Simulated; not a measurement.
Zinc-blende AlP, Born effective charge (magnitude)

Reference value: 2.28 e (measured, temperature not stated, no zero-point or thermal correction, transverse charge, magnitude, our sources range from 2.15 to 2.28; as tabulated in Bennetto and Vanderbilt (1996), arXiv:mtrl-th/9601002).

```json
[
 {"level (code)": "LDA", "value (e)": "2.22", "cell (Å³/atom)": "20.05", "difference (%)": "-2.6"},
 {"level (code)": "PBE", "value (e)": "2.25", "cell (Å³/atom)": "20.88", "difference (%)": "-1.3"},
 {"level (code)": "PBEsol", "value (e)": "2.23", "cell (Å³/atom)": "20.46", "difference (%)": "-2.2"}
]
```

Any of these levels can be the nearest once the reference is moved by up to 5.7 % (a margin picked here for doubts on the reference and the settings, and for temperature and zero-point motion) and values within 1.0 % count as equal. Within 10 %: LDA, PBE, PBEsol.

The measured value isn't corrected to a static lattice, so vibrations enter the comparison.  Each level is taken at its own relaxed cell. The program's density-functional and Hartree–Fock values are scalar-relativistic unless marked +SOC, with PAW data made under PBE.

Differences are worked out from the printed values.

The program is an electronic-structure code.
